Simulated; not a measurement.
**HSCl (triplet): one geometry, many settings at distance Cl1–H2 along a hydrogen transfer = 1.607 Å**

Aim: run HSCl (triplet) at one geometry under a spread of methods and options, and see what each costs and gives.

Program: an electronic-structure code, Gaussian basis. Level of theory: the settings change from run to run. These are calculated values, not measurements.

5 further runs of the same task are left out: 5 that didn't finish.

**1. The geometry**

The geometry derives from fragments relaxed apart (PBE0/def2-TZVP) and kept rigid, so it is no stationary point. A hydrogen atom is moved between rigid fragments.

3 atoms, charge 0, spin multiplicity 3.

Atoms are counted from 1 here; the program's logs count them from 0.

Bond lengths: Cl1–H2 1.607 Å, H2–S3 1.380 Å. Angles: Cl1–H2–S3 180.0°.

**2. CASSCF(2,3)/STO-3G**

Contents of in.yaml:

```yaml
crystal:
  periodic: [false, false, false]
  atoms:
    - {symbol: Cl, position_ang: [0.000000, 0.000000, -1.531333]}
    - {symbol: H, position_ang: [0.000000, 0.000000, 0.075667]}
    - {symbol: S, position_ang: [0.000000, 0.000000, 1.455667]}
basis:
  gaussian: {orbitals: STO-3G}
magnetization: {spin_polarized: false, initial_magnetization: 2}
correlation: {active_space: {window: {electrons: 2, orbitals: 3}}}
output: {forces: true}
```

The run is started by

```
$ dft run in.yaml --threads 1 --pin off --events-out ev --progress --plain --max-ram 2393MiB
```

Log:

```text
Functional definition: HF
  name "HF"
  cite "Fock, Z. Phys. 61, 126 (1930) doi:10.1007/BF01340294"
  parent pbe
  exchange = exact_x
  correlation = 0
200 factors; integrals over basis functions are off by at most 2.0e-5 eV
mean field evaluation 1: about -23080.6767 eV, gradient 1.2e1 eV
mean field evaluation 2: about -23080.7047 eV, gradient 1.1e1 eV
mean field evaluation 4: about -23081.0925 eV, gradient 9.3e0 eV
mean field evaluation 8: about -23081.6545 eV, gradient 1.5e0 eV
mean field evaluation 16: about -23081.6678 eV, gradient 2.3e-6 eV
mean field evaluation 32: about -23081.6103 eV, gradient 4.2e-5 eV
mean field -23081.66782552 eV, -848.2356472713 hartree, gradient 2.3e-6 eV, S^2 2.000000; 7 other end points of the search recorded, 0 dependent functions left out
reference -23081.66782552 eV, -848.2356472713 hartree; 18, 16 occupied and 1, 3 virtual orbitals, 200 factors
state -23081.66782552 eV, -848.2356472713 hartree
the calculation of the forces begins
Total energy: -23081.66782552 eV, -848.2356472713 hartree
Atom 0 at     0.000000     0.000000    -1.531333 Å, force    -0.000000     0.000000     0.932511 eV/Å
Atom 1 at     0.000000     0.000000     0.075667 Å, force     0.000000    -0.000000    -6.672633 eV/Å
Atom 2 at     0.000000     0.000000     1.455667 Å, force    -0.000000     0.000000     5.740122 eV/Å
Dipole moment:     0.000000    -0.000000     1.588821 e Å
```

It took 0.27 s on 1 thread of Arm Neoverse V2, shared host.

From the report: 9 determinants; active occupations 1.00, 1.00, 0.00. With so small a space the active step adds no correlation: the energy is the mean field's.

**3. MP2 on ROHF/STO-3G**

in.yaml, as its differences from that of step 2:

```diff
@@ -9,3 +9,5 @@
 magnetization: {spin_polarized: false, initial_magnetization: 2}
-correlation: {active_space: {window: {electrons: 2, orbitals: 3}}}
+hamiltonian: {pseudopotentials: {relativity: scalar}}
+correlation: {method: mp2, electrons: valence}
+accuracy: high
 output: {forces: true}
```

Same command.

Log, shortened:

```text
Functional definition: HF
  name "HF"
  cite "Fock, Z. Phys. 61, 126 (1930) doi:10.1007/BF01340294"
  parent pbe
[...]
296 factors; integrals over basis functions are off by at most 1.4e-8 eV
[...]
mean field -23133.78575149 eV, -850.1509457240 hartree, gradient 2.5e-8 eV, S^2 2.000000; 7 other end points of the search recorded, 0 dependent functions left out
[...]
10 core orbitals not correlated: weight in the atoms' cores, before any rotation towards them, 1.000 or more for the frozen orbitals, at most 0.000 for the correlated occupied ones
reference -23133.78575149 eV, -850.1509457240 hartree; 8, 6 occupied and 1, 3 virtual orbitals, 296 factors
second order -0.35032199 eV of doubles, -0.03575360 eV of singles
[...]
Total energy: -23134.17182707 eV, -850.1651337401 hartree
Relativity: scalar
Atom 0 at     0.000000     0.000000    -1.531333 Å, force     0.000000    -0.000000     0.766937 eV/Å
Atom 1 at     0.000000     0.000000     0.075667 Å, force     0.000000     0.000000    -6.707083 eV/Å
Atom 2 at     0.000000     0.000000     1.455667 Å, force    -0.000000     0.000000     5.940146 eV/Å
Dipole moment:     0.000000    -0.000000     1.564097 e Å
```

Run time: 0.33 s. Hardware: 1 thread of Arm Neoverse V2, shared host.

**4. MP2 on UHF/def2-SVPD**

Contents of in.yaml:

```yaml
crystal:
  periodic: [false, false, false]
  atoms:
    - {symbol: Cl, position_ang: [0.000000, 0.000000, -1.531333]}
    - {symbol: H, position_ang: [0.000000, 0.000000, 0.075667]}
    - {symbol: S, position_ang: [0.000000, 0.000000, 1.455667]}
basis:
  gaussian: {orbitals: def2-SVPD}
magnetization: {spin_polarized: true, initial_magnetization: 2}
correlation: {method: mp2, electrons: outside_noble_gas}
```

The command is unchanged.

Log, shortened:

```text
Functional definition: HF
  name "HF"
  cite "Fock, Z. Phys. 61, 126 (1930) doi:10.1007/BF01340294"
  parent pbe
[...]
571 factors; integrals over basis functions are off by at most 1.3e-3 eV
[...]
mean field -23327.42266357 eV, -857.2669709913 hartree, gradient 8.0e-6 eV, S^2 2.039360; 16 other end points of the search recorded, 0 dependent functions left out
10 core orbitals not correlated: weight in the atoms' cores, before any rotation towards them, 1.000 or more for the frozen orbitals, at most 0.000 for the correlated occupied ones
reference -23327.42266357 eV, -857.2669709913 hartree; 8, 6 occupied and 44, 46 virtual orbitals, 571 factors
second order -7.05812962 eV of doubles, -0.00000000 eV of singles
Total energy: -23334.48079319 eV, -857.5263524706 hartree
```

Run time: 3.3 s. Hardware: 1 thread of Arm Neoverse V2, shared host.

From the report: ⟨S²⟩ of the determinant 2.039 (pure triplet: 2.00).

**5. CCSD on UHF/cc-pVDZ**

in.yaml, as its differences from that of step 4:

```diff
@@ -7,4 +7,5 @@
 basis:
-  gaussian: {orbitals: def2-SVPD}
+  gaussian: {orbitals: cc-pVDZ}
 magnetization: {spin_polarized: true, initial_magnetization: 2}
-correlation: {method: mp2, electrons: outside_noble_gas}
+correlation: {method: ccsd, electrons: valence}
+output: {forces: true}
```

Same command.

Log, shortened:

```text
Functional definition: HF
  name "HF"
  cite "Fock, Z. Phys. 61, 126 (1930) doi:10.1007/BF01340294"
  parent pbe
[...]
438 factors; integrals over basis functions are off by at most 7.4e-4 eV
[...]
mean field -23334.68293330 eV, -857.5337809826 hartree, gradient 2.0e-6 eV, S^2 2.036545; 16 other end points of the search recorded, 0 dependent functions left out
determinant -23334.68293330 eV, -857.5337809826 hartree, with singles and doubles -23342.19323666 eV, -857.8097795405 hartree
determinant -23334.28715918 eV, -857.5192365521 hartree, with singles and doubles -23341.78771593 eV, -857.7948769286 hartree
determinant -23333.88464101 eV, -857.5044442821 hartree, with singles and doubles -23341.41386095 eV, -857.7811380114 hartree
determinant -23333.78546907 eV, -857.5007997805 hartree, with singles and doubles -23341.09807121 eV, -857.7695329526 hartree
[...]
determinant -23334.28715918 eV, -857.5192365521 hartree, with singles and doubles -23341.80697835 eV, -857.7955848095 hartree
10 core orbitals not correlated: weight in the atoms' cores, before any rotation towards them, 1.000 or more for the frozen orbitals, at most 0.000 for the correlated occupied ones
reference -23334.68293330 eV, -857.5337809826 hartree; 8, 6 occupied and 23, 25 virtual orbitals, 438 factors
second order -6.52347388 eV of doubles, -0.00000000 eV of singles
cycle   1  -7.51079337 eV  change    3.3e-6 eV  update   3.5e-6
[...]
cycle   4  -7.51079002 eV  change   -1.1e-6 eV  update   2.8e-7
[...]
Total energy: -23342.19372332 eV, -857.8097974248 hartree
Atom 0 at     0.000000     0.000000    -1.531333 Å, force     0.000000     0.000000    -0.442141 eV/Å
Atom 1 at     0.000000     0.000000     0.075667 Å, force     0.000000    -0.000000    -1.561245 eV/Å
Atom 2 at     0.000000     0.000000     1.455667 Å, force     0.000000     0.000000     2.003386 eV/Å
Dipole moment:    -0.000000    -0.000000     0.132637 e Å
```

Run time: 7.5 s. Hardware: 1 thread of Arm Neoverse V2, shared host.

From the report: ⟨S²⟩ of the determinant 2.037 (pure triplet: 2.00); correlation -7.5108 eV; T1 0.015; largest double amplitude 0.07.

**6. All runs side by side**

Where basis and cores are those of an earlier UCCSDT(Q)/cc-pVDZ run (-23342.3744 eV), and the state is the same kind, the miss against it is given.

| level | correlated | functions | energy (eV) | from UCCSDT(Q) (meV) | time |
| --- | --- | --- | --- | --- | --- |
| CASSCF(2,3)/STO-3G |  | 19 | -23081.6678 |  | 0.27 s |
| MP2 on ROHF/STO-3G (relativity set) | valence | 19 | -23134.1718 |  | 0.33 s |
| MP2 on UHF/def2-SVPD | outside noble gas | 62 | -23334.4808 |  | 3.3 s |
| CCSD on UHF/cc-pVDZ | valence | 41 | -23342.1937 | 180.7 | 7.5 s |

**7. What came out**

```
quantity                       value
    runs                           4
quickest  CASSCF(2,3)/STO-3G, 0.27 s
 slowest  CCSD on UHF/cc-pVDZ, 7.5 s
```

In words: Total energies in different bases, with other cores or another treatment of relativity can't be set against each other. CCSD on UHF/cc-pVDZ took 28 times as long as CASSCF(2,3)/STO-3G; the jobs differ in more than the method.
